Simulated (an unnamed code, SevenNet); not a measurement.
Enthalpy of formation of rock-salt HfN: levels of theory against measurement

Reference value: -1.936 eV/atom (measured, 298 K, no zero-point or thermal correction, our sources range from -1.936 to -1.910; as tabulated in Friedrich and Curtarolo (2024), arXiv:2310.18187).

Problem. What do SevenNet-l3i5, LDA, PBE, rVV10, r²SCAN+rVV10 give, and how far is each from the reference?

Solution. 
| level (code) | value (eV/atom) | difference (eV/atom) |
|---|---|---|
| SevenNet-l3i5 | -1.791 | +0.145 |
| LDA (unnamed code) | -2.107 | -0.171 |
| PBE (unnamed code) | -1.657 | +0.279 |
| rVV10 (unnamed code) | -1.710 | +0.226 |
| r²SCAN+rVV10 (unnamed code) | -1.972 | -0.036 |

Leaving aside SevenNet-l3i5 (doubt noted below): Closest of the ranked levels: r²SCAN+rVV10 (-0.036 eV/atom). Among them PBE (+0.279 eV/atom) misses by most. Of the ranked levels only r²SCAN+rVV10 lands within 0.1 eV/atom.

The reference isn't brought to a static lattice, while the calculations are for one, so the differences are not the levels' errors alone. A second code gives formation enthalpies about 0.08 eV per N atom lower than the unnamed code's here, so the small difference of r²SCAN+rVV10 is within the spread between codes.  Density-functional levels without +SOC have no spin–orbit coupling, which shifts binding energies of heavy elements. SevenNet-l3i5: a reference is a gas molecule, outside the model's training data. Each level is taken at its own relaxed cell. The unnamed code's density-functional and Hartree–Fock values are scalar-relativistic unless marked +SOC, with PAW data made under PBE.

Machine-learned potentials (SevenNet-l3i5) are trained on DFT data: a solid inside that data is no test of them.

Differences are worked out from the printed values.

The unnamed code is a first-principles code.
